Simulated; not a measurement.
In DFT-LDA with PAW potentials, Zr$_{3}$N$_{4}$ in the cubic phase (I-43d; N on 16c, Zr on 12a) relaxes to a = 6.657 Å. Against the elements it lies at -1.87 eV/atom, with no fitted shifts.

It is gapped at this level: 0.79 eV (smallest direct gap 0.79 eV). The valence maximum lies on the Γ–H line, 12 % of the way from Γ and the conduction minimum at Γ.

The relaxed-ion elastic constants in GPa are C11 = 472, C12 = 164, C44 = 153. The elastic constants imply a Debye temperature near 686 K. Perturbation theory gives ε∞ = 13.2. Letting the ions move raises it to ε0 = 36.2. Born charges are N -3.69, Zr +4.92 e. The phonon dispersion is stable (no imaginary branch). Without the LO–TO term the highest mode at Γ lies at 663 cm⁻¹.

Measured, for comparison: gap (eV) 1.60 [N 1s X-ray absorption and emission; temperature not stated; as given in Mikhail Yablonskikh, Dmytro Dzivenko, Judith Bourguille et al., physica status solidi (a) (2013), doi:10.1002/pssa.201330338] against 0.79 (no spin–orbit coupling). The calculation is for a static lattice.

Symmetry was held in the LDA relaxation. No spin polarisation was allowed. The references are the lowest solids computed at this level, not always the standard phases (solids in place of the gases). Spin–orbit coupling is left out wherever it is not named.

Potentials: the later of the program's two PAW sets.
